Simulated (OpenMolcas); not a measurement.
# C2H7N (SMILES CNC): HF/ANO-S-VDZP

Wanted: energy and forces of C2H7N. 

Program for the calculation: OpenMolcas 26.06.

7 further runs of the same task are left out: 7 set aside as unsound or not needed.

### Step 1. The structure to begin with

C2H7N has 10 atoms, charge 0, and is taken as a singlet. SMILES: `CNC`. Geometry: relaxed at PBE0-D4/def2-TZVP.

Bond lengths: C1–N2 1.445 Å, N2–C3 1.445 Å, C1–H4 1.092 Å, C1–H5 1.094 Å, C1–H6 1.104 Å, N2–H7 1.011 Å, C3–H8 1.094 Å, C3–H9 1.092 Å, C3–H10 1.104 Å. Some angles: C1–N2–C3 112.8°, C1–N2–H7 109.8°, C3–N2–H7 109.8°, N2–C1–H4 110.0°, N2–C1–H5 109.4°, N2–C1–H6 114.0°, N2–C3–H8 109.4°, N2–C3–H9 110.0°, N2–C3–H10 114.0°, H4–C1–H5 107.5°.

### Step 2. Energy and gradient at HF/ANO-S-VDZP

File input.xyz:

```xyz
10

C     -0.856700     0.407300    -0.748800
N     -0.459900    -0.174400     0.512500
C      0.945800    -0.503900     0.558500
H     -1.910600     0.690500    -0.714000
H     -0.740700    -0.334800    -1.544500
H     -0.268400     1.295100    -1.038900
H     -0.689100     0.456900     1.268600
H      1.158300    -1.294800    -0.167100
H      1.207400    -0.885700     1.547500
H      1.613700     0.343700     0.326200
```

File job.inp:

```
* C2H7N Hartree-Fock
>>> EXPORT MOLCAS_PRINT=2

&gateway
  coord=input.xyz
  basis=ANO-S-VDZP
  group=NoSym

&seward

&scf
  thresholds=1e-09 1e-06 1e-06 1e-05
  prorbitals=0

&alaska
```

Run with:

```console
$ export MOLCAS_MEM=1860
$ pymolcas job.inp > job.log
```

What values should one expect? Wanted: total energy; dipole moment; HOMO energy; LUMO energy; HOMO–LUMO gap; largest force on an atom.

Computed results:

At HF/ANO-S-VDZP:

| quantity | value |
| --- | --- |
| total energy | -134.27278 Eh |
| dipole moment | 1.13 D |
| HOMO energy | -10.00 eV |
| LUMO energy | 3.23 eV |
| HOMO–LUMO gap | 13.23 eV |
| largest force on an atom | 0.419 eV/Å |

What this shows: Mulliken charges run from -0.13 on N2 to +0.08 on H7. The largest force is 0.42 eV/Å: the shape isn't a stationary point for this species at this level. Experiment gives 1.03 D for the dipole moment (NIST CCCBDB), so the computed value is 0.10 D (10 %) too high.

**Sources of the measured values.**

NIST CCCBDB quotes, for the gas: dipole moment 1.03 D.

Cost: the OpenMolcas run behind this (10 atoms in its input) took 20 s of wall time on one thread of Arm Neoverse V1. The host was shared with other jobs, which can slow a run.
